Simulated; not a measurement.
# BH₈NSi: one molecule under many settings, part 2 of 2

Gaussian basis; the settings change from run to run. The steps go on from the part before.

**7. B2PLYP/aug-cc-pVDZ**

in.yaml reads:

```yaml
crystal:
  periodic: [false, false, false]
  atoms:
    - {symbol: B, position_ang: [0.421567, 1.357500, 0.064061]}
    - {symbol: N, position_ang: [0.365285, -0.196262, 0.625695]}
    - {symbol: Si, position_ang: [-0.642153, -1.173498, -0.493382]}
    - {symbol: H, position_ang: [-0.734377, 1.727000, 0.039840]}
    - {symbol: H, position_ang: [1.106718, 1.979556, 0.844980]}
    - {symbol: H, position_ang: [0.910515, 1.275689, -1.043877]}
    - {symbol: H, position_ang: [1.314692, -0.551734, 0.695441]}
    - {symbol: H, position_ang: [-0.010151, -0.187628, 1.569930]}
    - {symbol: H, position_ang: [-1.994266, -0.584237, -0.487559]}
    - {symbol: H, position_ang: [0.013028, -1.134516, -1.814240]}
    - {symbol: H, position_ang: [-0.685556, -2.568771, 0.019711]}
basis:
  gaussian: {orbitals: aug-cc-pVDZ}
hamiltonian: {xc: {name: B2PLYP}}
output: {forces: true}
```

Run with:

```sh
> dft run in.yaml --threads 4 --pin off --events-out ev --progress --plain --max-ram 10444MiB
```

Output, shortened:

```text
Functional definition: B2PLYP
  name "B2PLYP"
  cite "Grimme, J. Chem. Phys. 124, 034108 (2006) doi:10.1063/1.2148954"
  cite "Becke, Phys. Rev. A 38, 3098 (1988) doi:10.1103/PhysRevA.38.3098"
  cite "Lee, Yang & Parr, Phys. Rev. B 37, 785 (1988) doi:10.1103/PhysRevB.37.785"
[...]
1404 factors; integrals over basis functions are off by at most 9.2e-4 eV
[...]
mean field -10164.79121031 eV, -373.5491870358 hartree, gradient 6.8e-6 eV, S^2 0.000000; 0 other end points of the search recorded, 0 dependent functions left out
7 core orbitals not correlated: weight in the atoms' cores, before any rotation towards them, 1.000 or more for the frozen orbitals, at most 0.000 for the correlated occupied ones
reference -10164.79144107 eV, -373.5491955161 hartree; 10, 10 occupied and 128, 128 virtual orbitals, 1404 factors
second order -13.85174238 eV of doubles, -0.00000000 eV of singles
[...]
Atom 1 at     0.365285    -0.196262     0.625695 Å, force     0.227013     0.249151     0.240252 eV/Å
Atom 2 at    -0.642153    -1.173498    -0.493382 Å, force    -0.426157    -0.504132    -0.435601 eV/Å
Atom 3 at    -0.734377     1.727000     0.039840 Å, force    -0.103224     0.029399     0.013889 eV/Å
Atom 4 at     1.106718     1.979556     0.844980 Å, force     0.065883     0.046132     0.080900 eV/Å
Atom 5 at     0.910515     1.275689    -1.043877 Å, force     0.056450    -0.014417    -0.091170 eV/Å
Atom 6 at     1.314692    -0.551734     0.695441 Å, force     0.188575    -0.050660     0.053101 eV/Å
Atom 7 at    -0.010151    -0.187628     1.569930 Å, force    -0.032973     0.010298     0.199345 eV/Å
Atom 8 at    -1.994266    -0.584237    -0.487559 Å, force    -0.069738     0.036965     0.003679 eV/Å
Atom 9 at     0.013028    -1.134516    -1.814240 Å, force     0.039070     0.007259    -0.068315 eV/Å
Atom 10 at    -0.685556    -2.568771     0.019711 Å, force    -0.003251    -0.085790     0.030636 eV/Å
Dipole moment:    -0.062115    -0.940924     0.297699 e Å
```

Wall time 4.6 s (4 threads of Arm Neoverse V2, shared host); peak memory 0.54 GiB.

Largest force 0.791 eV/Å, dipole 4.75 D.

**8. LC-wPBE/aug-cc-pVTZ**

Options: multiplicity 3, restricted open-shell orbitals, coordinates scaled by 0.92, high accuracy.

in.yaml reads:

```yaml
crystal:
  periodic: [false, false, false]
  atoms:
    - {symbol: B, position_ang: [0.387842, 1.248900, 0.058936]}
    - {symbol: N, position_ang: [0.336062, -0.180561, 0.575640]}
    - {symbol: Si, position_ang: [-0.590781, -1.079618, -0.453912]}
    - {symbol: H, position_ang: [-0.675627, 1.588840, 0.036653]}
    - {symbol: H, position_ang: [1.018181, 1.821191, 0.777381]}
    - {symbol: H, position_ang: [0.837674, 1.173634, -0.960367]}
    - {symbol: H, position_ang: [1.209517, -0.507595, 0.639806]}
    - {symbol: H, position_ang: [-0.009339, -0.172618, 1.444336]}
    - {symbol: H, position_ang: [-1.834725, -0.537498, -0.448554]}
    - {symbol: H, position_ang: [0.011986, -1.043755, -1.669101]}
    - {symbol: H, position_ang: [-0.630712, -2.363269, 0.018134]}
basis:
  gaussian: {orbitals: aug-cc-pVTZ}
magnetization: {spin_polarized: false, initial_magnetization: 2}
hamiltonian: {xc: {name: LC-wPBE}}
accuracy: high
```

The command is unchanged.

Output, shortened:

```text
Functional definition: LC-wPBE
  name "LC-wPBE"
  cite "Vydrov & Scuseria, J. Chem. Phys. 125, 234109 (2006) doi:10.1063/1.2409292"
  cite "Heyd & Scuseria, J. Chem. Phys. 120, 7274 (2004) doi:10.1063/1.1668634"
  cite "Ernzerhof & Perdew, J. Chem. Phys. 109, 3313 (1998) doi:10.1063/1.476928"
  cite "Perdew, Burke & Ernzerhof, Phys. Rev. Lett. 77, 3865 (1996) doi:10.1103/PhysRevLett.77.3865"
  parent pbe
[...]
4845 factors; integrals over basis functions are off by at most 3.4e-9 eV
1071 factors; integrals over basis functions are off by at most 2.4e-9 eV
[...]
mean field -10163.24957406 eV, -373.4925329487 hartree, gradient 8.4e-8 eV, S^2 2.000000; 6 other end points of the search recorded, 0 dependent functions left out
reference -10163.24957406 eV, -373.4925329487 hartree; 18, 16 occupied and 308, 310 virtual orbitals, 4845 factors
Total energy: -10163.24957406 eV, -373.4925329487 hartree
```

It took 52 s on 4 threads of Arm Neoverse V2, shared host; peak memory 4.2 GiB.

**9. B2PLYP/def2-SVPD**

Set apart from the defaults: density fitting with def2-universal-jkfit, relativity set to scalar.

in.yaml reads:

```yaml
crystal:
  periodic: [false, false, false]
  atoms:
    - {symbol: B, position_ang: [0.421567, 1.357500, 0.064061]}
    - {symbol: N, position_ang: [0.365285, -0.196262, 0.625695]}
    - {symbol: Si, position_ang: [-0.642153, -1.173498, -0.493382]}
    - {symbol: H, position_ang: [-0.734377, 1.727000, 0.039840]}
    - {symbol: H, position_ang: [1.106718, 1.979556, 0.844980]}
    - {symbol: H, position_ang: [0.910515, 1.275689, -1.043877]}
    - {symbol: H, position_ang: [1.314692, -0.551734, 0.695441]}
    - {symbol: H, position_ang: [-0.010151, -0.187628, 1.569930]}
    - {symbol: H, position_ang: [-1.994266, -0.584237, -0.487559]}
    - {symbol: H, position_ang: [0.013028, -1.134516, -1.814240]}
    - {symbol: H, position_ang: [-0.685556, -2.568771, 0.019711]}
basis:
  gaussian: {orbitals: def2-SVPD, fitting: {mean_field: def2-universal-jkfit}}
hamiltonian: {xc: {name: B2PLYP}, pseudopotentials: {relativity: scalar}}
output: {forces: true}
```

Launched as before.

Output, shortened:

```text
Functional definition: B2PLYP
  name "B2PLYP"
  cite "Grimme, J. Chem. Phys. 124, 034108 (2006) doi:10.1063/1.2148954"
  cite "Becke, Phys. Rev. A 38, 3098 (1988) doi:10.1103/PhysRevA.38.3098"
  cite "Lee, Yang & Parr, Phys. Rev. B 37, 785 (1988) doi:10.1103/PhysRevB.37.785"
[...]
424 factors; integrals over basis functions are off by at most 3.4e-1 eV
[...]
mean field -10176.44192737 eV, -373.9773429909 hartree, gradient 4.9e-6 eV, S^2 0.000000; 0 other end points of the search recorded, 0 dependent functions left out
7 core orbitals not correlated: weight in the atoms' cores, before any rotation towards them, 1.000 or more for the frozen orbitals, at most 0.000 for the correlated occupied ones
reference -10176.44209977 eV, -373.9773493263 hartree; 10, 10 occupied and 111, 111 virtual orbitals, 424 factors
second order -13.80105674 eV of doubles, -0.00000000 eV of singles
[...]
Atom 1 at     0.365285    -0.196262     0.625695 Å, force     0.090995     0.169463     0.067414 eV/Å
Atom 2 at    -0.642153    -1.173498    -0.493382 Å, force    -0.334275    -0.398972    -0.340177 eV/Å
Atom 3 at    -0.734377     1.727000     0.039840 Å, force    -0.114365     0.042887    -0.002604 eV/Å
Atom 4 at     1.106718     1.979556     0.844980 Å, force     0.081076     0.070952     0.093649 eV/Å
Atom 5 at     0.910515     1.275689    -1.043877 Å, force     0.050579    -0.002330    -0.111160 eV/Å
Atom 6 at     1.314692    -0.551734     0.695441 Å, force     0.203483    -0.045302     0.043737 eV/Å
Atom 7 at    -0.010151    -0.187628     1.569930 Å, force    -0.044023     0.022778     0.207108 eV/Å
Atom 8 at    -1.994266    -0.584237    -0.487559 Å, force     0.020832    -0.011669    -0.001491 eV/Å
Atom 9 at     0.013028    -1.134516    -1.814240 Å, force    -0.012317    -0.002486     0.020342 eV/Å
Atom 10 at    -0.685556    -2.568771     0.019711 Å, force     0.001779     0.018226    -0.004892 eV/Å
Dipole moment:    -0.062612    -0.949520     0.300525 e Å
```

Run time: 2.6 s. Hardware: 4 threads of Arm Neoverse V2, shared host.

Largest force 0.622 eV/Å, dipole 4.79 D.

**10. B2GP-PLYP/def2-mTZVP**

Edit in.yaml of step 9 so:

```diff
@@ -15,4 +15,4 @@
 basis:
-  gaussian: {orbitals: def2-SVPD, fitting: {mean_field: def2-universal-jkfit}}
-hamiltonian: {xc: {name: B2PLYP}, pseudopotentials: {relativity: scalar}}
+  gaussian: {orbitals: def2-mTZVP}
+hamiltonian: {xc: {name: B2GP-PLYP}}
 output: {forces: true}
```

Same command.

Output, shortened:

```text
Functional definition: B2GP-PLYP
  name "B2GP-PLYP"
  cite "Karton, Tarnopolsky, Lamère, Schatz & Martin, J. Phys. Chem. A 112, 12868 (2008) doi:10.1021/jp801805p"
  cite "Becke, Phys. Rev. A 38, 3098 (1988) doi:10.1103/PhysRevA.38.3098"
  cite "Lee, Yang & Parr, Phys. Rev. B 37, 785 (1988) doi:10.1103/PhysRevB.37.785"
[...]
805 factors; integrals over basis functions are off by at most 9.8e-4 eV
[...]
mean field -10162.62777004 eV, -373.4696820726 hartree, gradient 5.7e-6 eV, S^2 0.000000; 0 other end points of the search recorded, 0 dependent functions left out
7 core orbitals not correlated: weight in the atoms' cores, before any rotation towards them, 1.000 or more for the frozen orbitals, at most 0.000 for the correlated occupied ones
reference -10162.62790042 eV, -373.4696868640 hartree; 10, 10 occupied and 67, 67 virtual orbitals, 805 factors
[...]
Atom 1 at     0.365285    -0.196262     0.625695 Å, force    -0.032924    -0.032701    -0.035999 eV/Å
Atom 2 at    -0.642153    -1.173498    -0.493382 Å, force    -0.196074    -0.281004    -0.180069 eV/Å
Atom 3 at    -0.734377     1.727000     0.039840 Å, force     0.214055    -0.056766     0.019209 eV/Å
Atom 4 at     1.106718     1.979556     0.844980 Å, force    -0.110364    -0.098321    -0.126510 eV/Å
Atom 5 at     0.910515     1.275689    -1.043877 Å, force    -0.073390     0.022107     0.208701 eV/Å
Atom 6 at     1.314692    -0.551734     0.695441 Å, force     0.033619     0.012074     0.038851 eV/Å
Atom 7 at    -0.010151    -0.187628     1.569930 Å, force     0.027511     0.013814     0.042902 eV/Å
Atom 8 at    -1.994266    -0.584237    -0.487559 Å, force     0.158558    -0.085128     0.000505 eV/Å
Atom 9 at     0.013028    -1.134516    -1.814240 Å, force    -0.081688    -0.019174     0.159209 eV/Å
Atom 10 at    -0.685556    -2.568771     0.019711 Å, force     0.000215     0.159071    -0.065687 eV/Å
Dipole moment:    -0.069580    -1.010794     0.315474 e Å
```

Wall time 1.8 s (4 threads of Arm Neoverse V2, shared host).

Largest force 0.387 eV/Å, dipole 5.10 D.

**11. The runs in one table**

```csv
level,charge,multiplicity,geometry,functions,energy (eV),time
B97M-V/aug-pcseg-2,0,1,relaxed,326,-10173.759,10 s
HSE06/cc-pVTZ,1,2,relaxed,206,-10158.945,8.5 s
wB97X/x2c-TZVPPall,0,1,relaxed,216,-10192.774,16 s
RPA/pcseg-2,1,2,shaken,206,-10153.705,8 s
r2SCAN0/x2c-TZVPPall,0,3,relaxed,216,-10184.197,14 s
B2PLYP/aug-cc-pVDZ,0,1,relaxed,145,-10168.531,4.6 s
LC-wPBE/aug-cc-pVTZ,0,3,scaled,326,-10163.250,52 s
B2PLYP/def2-SVPD,0,1,relaxed,128,-10180.168,2.6 s
B2GP-PLYP/def2-mTZVP,0,1,relaxed,84,-10166.664,1.8 s
```

**12. What came out**

This closing draws on all 2 parts.

| quantity | value |
| --- | --- |
| runs | 9 |
| quickest | B2GP-PLYP/def2-mTZVP, 1.8 s |
| slowest | LC-wPBE/aug-cc-pVTZ, 52 s |
| spread of total energies, same state and geometry | 26.1 eV |
| dipole, same state and geometry | 4.68 to 5.10 D |

In words: Run time spans a factor of 30, from B2GP-PLYP/def2-mTZVP to LC-wPBE/aug-cc-pVTZ. The jobs differ in tasks and options as well as level. The totals spread over 26 eV; they can't be compared across methods or bases. Some of these runs are scalar-relativistic and others not, which shifts the totals of all-electron atoms past neon by eV; core potentials, where a basis has them, take the core out of the total altogether. At the PBE0-D4/def2-TZVP geometry and in the same state, runs without warnings or point charges leave forces up to 0.79 eV/Å (B2PLYP/aug-cc-pVDZ). At that geometry and state the dipole changes by 9 % between the lowest and highest value.
